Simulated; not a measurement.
Chalcopyrite CuGaS₂ was calculated with LDA (PAW).

Numerical settings: plane-wave cutoff 520 eV, 10×10×10 k mesh, Fermi–Dirac smearing 0.01 eV, no spin polarisation, scalar-relativistic PAW data made under PBE.

Shape and atoms are relaxed at each volume.

The direct gap at Γ against volume; x = 100 ln(V/17.715 Å³). One gap is withheld.

| V (Å³/atom) | x | gap (eV) |
|---|---|---|
| 17.007 | -4.08 | ? |
| 17.361 | -2.02 | 1.011 |
| 17.715 | 0.00 | 0.902 |
| 18.070 | 1.98 | 0.799 |
| 18.424 | 3.92 | 0.700 |

Question: Fit a straight line to the rows shown, give the volume deformation potential and predict the withheld gap.

Answer: Means of the 4 rows: x̄ = 0.970, ȳ = 0.8530 eV. Σ(x − x̄)(y − ȳ) = -1.0258 and Σ(x − x̄)² = 19.604, so the slope is -0.0523 eV per unit of x, and dE_g/d ln V = -5.2 eV. At x = -4.08: 0.8530 + (-0.0523) × (-4.08 − (0.970)) = 1.117 eV. The run gives 1.124 eV, 0.007 eV above the line, as the curve bends the same way over all rows.

Measured, for comparison: band gap 2.5 eV (temperature not stated, not corrected to a static lattice, direct or pseudo-direct at Γ; as tabulated in Ghosh et al. (2024), arXiv:2401.16805).

Spin–orbit coupling is not included.

The program is a first-principles code.
